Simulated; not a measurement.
**Al₂HO (quartet): inputs that go wrong at a displaced geometry (v1)**

3 inputs are run for Al₂HO (quartet) as typed; the log has to tell whether the result can be used and what must change.

The runs use an electronic-structure code, Gaussian basis; the settings change from run to run.

17 further runs of the same task are left out: 5 that didn't finish, 12 set aside as unsound or not needed.

## (1) What is computed

The geometry is a PBE0/def2-TZVP stationary point (not a proven minimum) with its atoms shifted at random (size 0.040 Å).

4 atoms, charge 0, spin multiplicity 4.

Atoms are counted from 1 here; the program's logs count them from 0.

Bond lengths: Al1–O2 1.701 Å, Al1–H4 1.582 Å, O2–Al3 1.731 Å. Angles: O2–Al1–H4 116.2°, Al1–O2–Al3 175.8°.

## (2) Input 1

in.yaml reads:

```yaml
crystal:
  periodic: [false, false, false]
  atoms:
    - {symbol: Al, position_ang: [-0.016940, -0.123901, 1.672180]}
    - {symbol: O, position_ang: [-0.017773, 0.026186, -0.022024]}
    - {symbol: Al, position_ang: [0.030191, 0.062542, -1.752281]}
    - {symbol: H, position_ang: [-0.072586, 1.226851, 2.493815]}
basis:
  gaussian: {orbitals: def2-SVP}
magnetization: {spin_polarized: false, initial_magnetization: 3}
correlation: {method: fic_mrcisd_q, electrons: valence, active_space: {window: {electrons: 5, orbitals: 5}, places: [1, 2]}}
```

Launch:

```
$ dft run in.yaml --threads 1 --pin off --events-out ev --progress --plain --max-ram 2393MiB
```

The log of the run:

```text
Error: invalid value for `correlation.active_space`: name one of window, places and ras
```

Wall time 0.03 s (1 thread of Arm Neoverse V2, shared host).

Diagnosis: The run was refused. The active space is defined twice. To mend it, keep one definition.

## (3) Input 2

in.yaml reads:

```yaml
crystal:
  periodic: [false, false, false]
  atoms:
    - {symbol: Al, position_ang: [-0.016940, -0.123901, 1.672180]}
    - {symbol: O, position_ang: [-0.017773, 0.026186, -0.022024]}
    - {symbol: Al, position_ang: [0.030191, 0.062542, -1.752281]}
    - {symbol: H, position_ang: [-0.072586, 1.226851, 2.493815]}
basis:
  gaussian: {orbitals: cc-pVDZ}
magnetization: {spin_polarized: false, initial_magnetization: 3}
hamiltonian: {pseudopotentials: {relativity: scalar}}
correlation: {method: mp2, frozen_orbitals: {Al: 20}}
```

The command is unchanged.

The log of the run:

```text
Functional definition: HF
  name "HF"
  cite "Fock, Z. Phys. 61, 126 (1930) doi:10.1007/BF01340294"
  parent pbe
  exchange = exact_x
  correlation = 0
Error: "frozen_orbitals" has no count for O
```

Run time: 0.03 s. Hardware: 1 thread of Arm Neoverse V2, shared host.

**Diagnosis.** The run was refused. The frozen-orbital counts are incomplete or too large. To mend it, leave frozen_orbitals out, or give each element a count that its core has.

## (4) Input 3

in.yaml reads:

```yaml
crystal:
  periodic: [false, false, false]
  atoms:
    - {symbol: Al, position_ang: [-0.032012, -0.234136, 3.159919]}
    - {symbol: O, position_ang: [-0.033586, 0.049484, -0.041619]}
    - {symbol: Al, position_ang: [0.057052, 0.118186, -3.311285]}
    - {symbol: H, position_ang: [-0.137166, 2.318380, 4.712562]}
basis:
  gaussian: {orbitals: cc-pVDZ}
magnetization: {spin_polarized: true, initial_magnetization: 3}
correlation: {method: mp2, electrons: valence}
```

Same command.

The log of the run:

```text
Functional definition: HF
  name "HF"
  cite "Fock, Z. Phys. 61, 126 (1930) doi:10.1007/BF01340294"
  parent pbe
  exchange = exact_x
  correlation = 0
533 factors; integrals over basis functions are off by at most 9.2e-4 eV
mean field evaluation 1: about -15205.3122 eV, gradient 2.7e1 eV
mean field evaluation 2: about -15205.3370 eV, gradient 2.7e1 eV
mean field evaluation 4: about -15210.0359 eV, gradient 5.2e0 eV
mean field evaluation 8: about -15210.5002 eV, gradient 1.1e0 eV
mean field evaluation 16: about -15212.2554 eV, gradient 1.3e-1 eV
mean field evaluation 32: about -15212.2812 eV, gradient 7.1e-2 eV
mean field evaluation 64: about -15212.5148 eV, gradient 1.0e0 eV
mean field evaluation 96: about -15212.5198 eV, gradient 6.7e-8 eV
mean field evaluation 128: about -15212.2570 eV, gradient 9.1e-3 eV
mean field evaluation 160: about -15212.5157 eV, gradient 8.5e-2 eV
mean field evaluation 192: about -15212.5196 eV, gradient 3.2e-2 eV
mean field evaluation 224: about -15212.4720 eV, gradient 1.9e-1 eV
mean field evaluation 256: about -15212.5150 eV, gradient 7.5e-3 eV
mean field evaluation 288: about -15212.5195 eV, gradient 1.1e-1 eV
mean field evaluation 320: about -15212.5193 eV, gradient 6.6e-2 eV
mean field evaluation 352: about -15212.2931 eV, gradient 1.4e-9 eV
mean field evaluation 384: about -15212.2066 eV, gradient 1.4e0 eV
mean field evaluation 416: about -15212.2010 eV, gradient 1.6e-1 eV
mean field evaluation 448: about -15212.2883 eV, gradient 7.6e-3 eV
mean field evaluation 480: about -15210.2819 eV, gradient 1.3e0 eV
mean field evaluation 512: about -15210.2628 eV, gradient 5.4e-3 eV
mean field evaluation 544: about -15212.2204 eV, gradient 6.5e-1 eV
mean field -15212.51976494 eV, -559.0497899455 hartree, gradient 6.5e-9 eV, S^2 4.538497; 16 other end points of the search recorded, 0 dependent functions left out
11 core orbitals not correlated: weight in the atoms' cores, before any rotation towards them, 1.000 or more for the frozen orbitals, at most 0.000 for the correlated occupied ones
reference -15212.51976494 eV, -559.0497899455 hartree; 8, 5 occupied and 36, 39 virtual orbitals, 533 factors
second order -4.64721460 eV of doubles, -0.00000000 eV of singles
Total energy: -15217.16697955 eV, -559.2205719321 hartree
```

It took 12 s on 1 thread of Arm Neoverse V2, shared host.

**Diagnosis.** The run converged, which proves nothing about the input. The coordinates are scaled by the bohr-ångström factor. The shortest distance is 2.99 Å, against 1.58 Å in the geometry of step 1. Its energy belongs to another geometry. Fix: restore the coordinates in ångström.

## (5) Summary

| input | level | ended | cause | time |
| --- | --- | --- | --- | --- |
| 1 | MRCISD+Q(5,5)/def2-SVP | refused | the active space is defined twice | 0.03 s |
| 2 | MP2 on ROHF/cc-pVDZ | refused | the frozen-orbital counts are incomplete or too large | 0.03 s |
| 3 | MP2 on UHF/cc-pVDZ | converged | the coordinates are scaled by the bohr-ångström factor | 12 s |

2 refused, 1 converged. The input that converges on a wrong geometry or spin is the dangerous one: no error points at it, so geometry and ⟨S²⟩ have to be checked.
